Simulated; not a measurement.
Rock-salt BaO was calculated with r²SCAN+SOC (plane waves, PAW).

Numerical settings: plane-wave cutoff 560 eV, 10×10×10 k mesh, Fermi–Dirac smearing 0.01 eV, PAW data made under PBE.

Pressure at four volumes; x = ln(V/21.295 Å³). One pressure is withheld.

```csv
V (Å³/atom),x,P (GPa)
20.017,-0.0619,5.40
21.295,0.0000,0.00
22.147,0.0392,-2.72
22.572,0.0582,?
```

Task: Pass a parabola P(x) through the three rows shown, estimate the bulk modulus and its pressure derivative near zero pressure, and predict the withheld pressure.

Result: Slopes between the rows: (0.00 − (5.40))/(0.0000 − (-0.0619)) = -87.24 and (-2.72 − (0.00))/(0.0392 − (0.0000)) = -69.39 GPa. Their difference over the span 0.1011 is c = 17.85/0.1011 = 176.6 GPa, so P(x) = 5.40 + (-87.24)(x − (-0.0619)) + 176.6 (x − (-0.0619))(x − (0.0000)). At the middle row B = −dP/dx = −[-87.24 + 176.6 × 0.0619] = 76.3 GPa, and B′ = dB/dP = 2c/B = 4.6. At x = 0.0582 the parabola gives -3.84 GPa; the run gives -3.87 GPa. The Birch–Murnaghan fit to the energies at all volumes has B0 = 75.8 GPa and B′ = 4.6.

Measured, for comparison: bulk modulus 74.1 GPa (300 K, no zero-point or thermal correction; as tabulated in Santana et al. (2016), arXiv:1608.06321). Computed less measured: bulk modulus +2.3 %. A static lattice is as a rule a little smaller and stiffer than an uncorrected measurement, which can account for part of this in the bulk modulus.
